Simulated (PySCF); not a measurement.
PySCF input (TPSSh/def2-TZVPD):

```python
from pyscf import gto, scf, dft

mol = gto.M(
    atom='''
    H     0.00176448    0.04465142    2.06832619
    N     0.00115828    0.04699724    1.06365633
    C     0.01248627    1.17970021    0.27461977
    C    -0.01104728   -1.07509778    0.27835848
    C     0.00689995    0.72175500   -1.00967507
    C    -0.00779897   -0.68423451   -1.04633232
    H     0.02307408    2.16873903    0.69529824
    H    -0.02106132   -2.06057777    0.71251336
    H    -0.01512498   -1.33453082   -1.90355730
    ''',
    basis='def2-tzvpd',
    charge=0,
    spin=1,
    verbose=4,
)

mf = dft.UKS(mol, xc='tpssh').density_fit(auxbasis='def2-universal-jkfit')
mf.grids.level = 3
mf.conv_tol = 1e-9
mf.max_cycle = 100
mf.max_memory = 1500
mf.kernel()
if not mf.converged:
    mf = mf.newton()
    mf.kernel(mf.make_rdm1())
for _ in range(2):
    mo, _, stable, _ = mf.stability(return_status=True)
    if stable:
        break
    mf.kernel(mf.make_rdm1(mo, mf.mo_occ))
mf.analyze()
```

Output:

```
PySCF version 2.14.0

[INPUT] verbose = 4
[INPUT] num. atoms = 9
[INPUT] num. electrons = 35
[INPUT] charge = 0
[INPUT] spin (= nelec alpha-beta = 2S) = 1
[INPUT] symmetry False subgroup None
[INPUT] Mole.unit = angstrom
[INPUT] Symbol           X                Y                Z      unit          X                Y                Z       unit  Magmom
[INPUT]  1 H      0.001764480000   0.044651420000   2.068326190000 AA    0.003334383952   0.084378954873   3.908570035365 Bohr   0.0
[INPUT]  2 N      0.001158280000   0.046997240000   1.063656330000 AA    0.002188831976   0.088811912210   2.010019154360 Bohr   0.0
[INPUT]  3 C      0.012486270000   1.179700210000   0.274619770000 AA    0.023595630617   2.229310305992   0.518956153691 Bohr   0.0
[INPUT]  4 C     -0.011047280000  -1.075097780000   0.278358480000 AA   -0.020876333621  -2.031640361328   0.526021291650 Bohr   0.0
[INPUT]  5 C      0.006899950000   0.721755000000  -1.009675070000 AA    0.013039015773   1.363919279035  -1.908009357101 Bohr   0.0
[INPUT]  6 C     -0.007798970000  -0.684234510000  -1.046332320000 AA   -0.014737917354  -1.293015828876  -1.977281520081 Bohr   0.0
[INPUT]  7 H      0.023074080000   2.168739030000   0.695298240000 AA    0.043603691776   4.098322802355   1.313923248492 Bohr   0.0
[INPUT]  8 H     -0.021061320000  -2.060577770000   0.712513360000 AA   -0.039800126622  -3.893927643667   1.346455110494 Bohr   0.0
[INPUT]  9 H     -0.015124980000  -1.334530820000  -1.903557300000 AA   -0.028582069840  -2.521897754591  -3.597201959417 Bohr   0.0

nuclear repulsion = 152.816574034793
number of shells = 85
number of NR pGTOs = 304
number of NR cGTOs = 221
basis = def2-tzvpd
ecp = {}

******** <class 'pyscf.df.df_jk.DFUKS'> ********
method = DFUKS
initial guess = minao
damping factor = 0
level_shift factor = 0
DIIS = <class 'pyscf.scf.diis.CDIIS'>
diis_start_cycle = 1
diis_space = 8
diis_damp = 0
SCF conv_tol = 1e-09
SCF conv_tol_grad = None
SCF max_cycles = 100
direct_scf = False
number electrons alpha = 18  beta = 17
XC library pyscf.dft.libxc version 7.1.2
    S. Lehtola, C. Steigemann, M. J. T. Oliveira, and M. A. L. Marques,  SoftwareX 7, 1–5 (2018)
XC functionals = tpssh
    V. N. Staroverov, G. E. Scuseria, J. Tao, and J. P. Perdew,  J. Chem. Phys. 119, 12129 (2003)
radial grids:
    Treutler-Ahlrichs [JCP 102, 346 (1995); DOI:10.1063/1.469408] (M4) radial grids

becke partition: Becke, JCP 88, 2547 (1988); DOI:10.1063/1.454033
pruning grids: <function nwchem_prune>
grids dens level: 3
symmetrized grids: False
atomic radii adjust function: <function treutler_atomic_radii_adjust>
small_rho_cutoff = 0
Set gradient conv threshold to 3.16228e-05
tot grids = 109608
******** <class 'pyscf.df.df.DF'> ********
auxbasis = def2-universal-jkfit
init E= -210.362995926063
  alpha nocc = 18  HOMO = -0.242342289565549  LUMO = -0.0503310773742953
[...]
  beta  nocc = 17  HOMO = -0.207561228274869  LUMO = -0.101267905283244
  HOMO = -0.207561228275  LUMO = -0.101267905283  gap/eV = 2.89239
Extra cycle  E= -209.568986152577  delta_E= 5.41e-10  |g|= 3.69e-05  |ddm|= 4.07e-05
converged SCF energy = -209.568986152577  <S^2> = 0.75867929  2S+1 = 2.0086605
uhf_internal: lowest eigs of H = [0.11928708 0.19055744 0.21686279]
<class 'pyscf.df.df_jk.DFUKS'> wavefunction is stable in the internal stability analysis
**** SCF Summaries ****
Total Energy =                        -209.568986152577224
Nuclear Repulsion Energy =             152.816574034793121
One-electron Energy =                 -584.046585553729756
Two-electron Energy =                  221.661025366359411
Two-electron Coulomb Energy =          251.805105607224050
DFT Exchange-Correlation Energy =      -30.144080240864650
HOMO-LUMO gap [eV] =                     2.892388643273648
**** MO energy ****
                             alpha | beta                alpha | beta
MO #1   energy= -14.3003123102565  | -14.299495453716   occ= 1 | 1
MO #2   energy= -10.1388453347835  | -10.1377697792115  occ= 1 | 1
MO #3   energy= -10.1349699006958  | -10.1351155751206  occ= 1 | 1
MO #4   energy= -10.1270206687838  | -10.1098848756074  occ= 1 | 1
MO #5   energy= -10.1035802353953  | -10.1032242143993  occ= 1 | 1
MO #6   energy= -0.961642092665699 | -0.957738798351542 occ= 1 | 1
MO #7   energy= -0.762495914470705 | -0.750938660014484 occ= 1 | 1
MO #8   energy= -0.706946375098077 | -0.701768266556194 occ= 1 | 1
MO #9   energy= -0.574403154945109 | -0.570785970051546 occ= 1 | 1
MO #10  energy= -0.53975039790635  | -0.534723967119931 occ= 1 | 1
MO #11  energy= -0.526256135182978 | -0.508635508765671 occ= 1 | 1
MO #12  energy= -0.41775038399231  | -0.41418083385308  occ= 1 | 1
MO #13  energy= -0.405674158791461 | -0.401098609922281 occ= 1 | 1
MO #14  energy= -0.3982291188024   | -0.396528157299129 occ= 1 | 1
MO #15  energy= -0.378874907706104 | -0.370233630897141 occ= 1 | 1
MO #16  energy= -0.252165702502484 | -0.235730747885502 occ= 1 | 1
MO #17  energy= -0.244265772444106 | -0.207561228274869 occ= 1 | 1
MO #18  energy= -0.210639878138799 | -0.101267905283244 occ= 1 | 0
MO #19  energy= 0.00236896506857451 | 0.00410097994597722 occ= 0 | 0
MO #20  energy= 0.0117521754956132 | 0.0129689613243229 occ= 0 | 0
MO #21  energy= 0.0341982725016722 | 0.0348397067009083 occ= 0 | 0
MO #22  energy= 0.0383400153822435 | 0.0439096031423552 occ= 0 | 0
MO #23  energy= 0.0534477909486801 | 0.0601518486059006 occ= 0 | 0
MO #24  energy= 0.0585809582755343 | 0.0692809992464328 occ= 0 | 0
MO #25  energy= 0.0628157590832067 | 0.074527051497165  occ= 0 | 0
MO #26  energy= 0.0836659668969531 | 0.0871004889344772 occ= 0 | 0
MO #27  energy= 0.109310732987625  | 0.110729416532178  occ= 0 | 0
MO #28  energy= 0.136951156471833  | 0.140752866813469  occ= 0 | 0
MO #29  energy= 0.140760734543143  | 0.1443529819298    occ= 0 | 0
MO #30  energy= 0.149789069048773  | 0.150684664931886  occ= 0 | 0
MO #31  energy= 0.153330415576603  | 0.154572405163205  occ= 0 | 0
MO #32  energy= 0.159376758954967  | 0.164542101673045  occ= 0 | 0
MO #33  energy= 0.172879569270795  | 0.180146716589019  occ= 0 | 0
MO #34  energy= 0.18171905618275   | 0.186328036596306  occ= 0 | 0
MO #35  energy= 0.192562793191031  | 0.199766455486676  occ= 0 | 0
MO #36  energy= 0.203785069435188  | 0.205680469817721  occ= 0 | 0
MO #37  energy= 0.22559197553798   | 0.226490671521786  occ= 0 | 0
MO #38  energy= 0.225624454192232  | 0.230148721169645  occ= 0 | 0
MO #39  energy= 0.233732808057875  | 0.237747424375331  occ= 0 | 0
MO #40  energy= 0.235313758562039  | 0.2427452395179    occ= 0 | 0
MO #41  energy= 0.249192991859921  | 0.25542388260152   occ= 0 | 0
MO #42  energy= 0.257141432689471  | 0.258458831483661  occ= 0 | 0
MO #43  energy= 0.258310203379938  | 0.262958216153519  occ= 0 | 0
MO #44  energy= 0.272300670513868  | 0.282314064639531  occ= 0 | 0
MO #45  energy= 0.291751954371726  | 0.295808211078718  occ= 0 | 0
MO #46  energy= 0.296926786210644  | 0.299861920920943  occ= 0 | 0
MO #47  energy= 0.305629257295351  | 0.308041525067361  occ= 0 | 0
MO #48  energy= 0.306608938755689  | 0.312126047288498  occ= 0 | 0
MO #49  energy= 0.317026664850007  | 0.319597876119     occ= 0 | 0
MO #50  energy= 0.319349375612416  | 0.325521040638132  occ= 0 | 0
MO #51  energy= 0.325054288034484  | 0.331101270486985  occ= 0 | 0
MO #52  energy= 0.334790865331535  | 0.336510799694562  occ= 0 | 0
MO #53  energy= 0.352133513607785  | 0.353117194122898  occ= 0 | 0
MO #54  energy= 0.353432364115441  | 0.355636043111679  occ= 0 | 0
MO #55  energy= 0.37005104448024   | 0.376631804793378  occ= 0 | 0
MO #56  energy= 0.376170784582588  | 0.381398080583826  occ= 0 | 0
MO #57  energy= 0.387676678524058  | 0.393615515161017  occ= 0 | 0
MO #58  energy= 0.395292901527605  | 0.404227879783138  occ= 0 | 0
MO #59  energy= 0.405979440497932  | 0.409397360574955  occ= 0 | 0
MO #60  energy= 0.430690456605535  | 0.434339358407367  occ= 0 | 0
MO #61  energy= 0.444021283684781  | 0.445565905151747  occ= 0 | 0
MO #62  energy= 0.461581257487761  | 0.465853512505583  occ= 0 | 0
MO #63  energy= 0.474384362164158  | 0.487090373550396  occ= 0 | 0
MO #64  energy= 0.483351859737206  | 0.488499414592328  occ= 0 | 0
MO #65  energy= 0.485606680948992  | 0.488959888915173  occ= 0 | 0
MO #66  energy= 0.490327756515241  | 0.493210354050571  occ= 0 | 0
MO #67  energy= 0.501734522414701  | 0.513563619342257  occ= 0 | 0
MO #68  energy= 0.512441105949405  | 0.515001187239543  occ= 0 | 0
MO #69  energy= 0.520618315008251  | 0.525604072093802  occ= 0 | 0
MO #70  energy= 0.535399122587847  | 0.540020193673373  occ= 0 | 0
MO #71  energy= 0.545438720432835  | 0.547564448688624  occ= 0 | 0
MO #72  energy= 0.548025370448758  | 0.558978142789703  occ= 0 | 0
MO #73  energy= 0.570130968550654  | 0.571850298958223  occ= 0 | 0
MO #74  energy= 0.588611703989298  | 0.591230289419164  occ= 0 | 0
MO #75  energy= 0.596846862444253  | 0.599542987801643  occ= 0 | 0
MO #76  energy= 0.627430808539622  | 0.627801759827319  occ= 0 | 0
MO #77  energy= 0.63339207720484   | 0.636340983814033  occ= 0 | 0
MO #78  energy= 0.64929513850228   | 0.655024864413388  occ= 0 | 0
MO #79  energy= 0.65164817215218   | 0.657432858172293  occ= 0 | 0
MO #80  energy= 0.675685723097903  | 0.679412443336186  occ= 0 | 0
MO #81  energy= 0.686047692669114  | 0.694913755576913  occ= 0 | 0
MO #82  energy= 0.693435479690801  | 0.696473225322178  occ= 0 | 0
MO #83  energy= 0.693976076403436  | 0.700775297581437  occ= 0 | 0
MO #84  energy= 0.701375900290031  | 0.71435930871559   occ= 0 | 0
MO #85  energy= 0.710995910596141  | 0.71890028284739   occ= 0 | 0
MO #86  energy= 0.717969664308067  | 0.727809730810368  occ= 0 | 0
MO #87  energy= 0.740931439227398  | 0.74415230439057   occ= 0 | 0
MO #88  energy= 0.748063479378677  | 0.755610352339195  occ= 0 | 0
MO #89  energy= 0.777572461929662  | 0.784662625338034  occ= 0 | 0
MO #90  energy= 0.794666390719353  | 0.800138845289589  occ= 0 | 0
MO #91  energy= 0.817833978336331  | 0.824547417335775  occ= 0 | 0
MO #92  energy= 0.835336296289504  | 0.843470964513924  occ= 0 | 0
MO #93  energy= 0.863671806846108  | 0.867708792531062  occ= 0 | 0
MO #94  energy= 0.880359989972678  | 0.888623783971419  occ= 0 | 0
MO #95  energy= 0.923549251694544  | 0.92485322232074   occ= 0 | 0
MO #96  energy= 0.937461325120189  | 0.94138326634982   occ= 0 | 0
MO #97  energy= 0.975642750855172  | 0.983597746030013  occ= 0 | 0
MO #98  energy= 0.982032462910342  | 0.988278548761304  occ= 0 | 0
MO #99  energy= 1.00300670346586   | 1.01299403027994   occ= 0 | 0
MO #100 energy= 1.03083680929529   | 1.03798433637664   occ= 0 | 0
MO #101 energy= 1.08913627947797   | 1.0921366255741    occ= 0 | 0
MO #102 energy= 1.12306000393471   | 1.12723709474461   occ= 0 | 0
MO #103 energy= 1.15232932723777   | 1.1577974097387    occ= 0 | 0
MO #104 energy= 1.19029087828839   | 1.19866903569853   occ= 0 | 0
[...]
```

It need not be the lowest isomer of its formula.
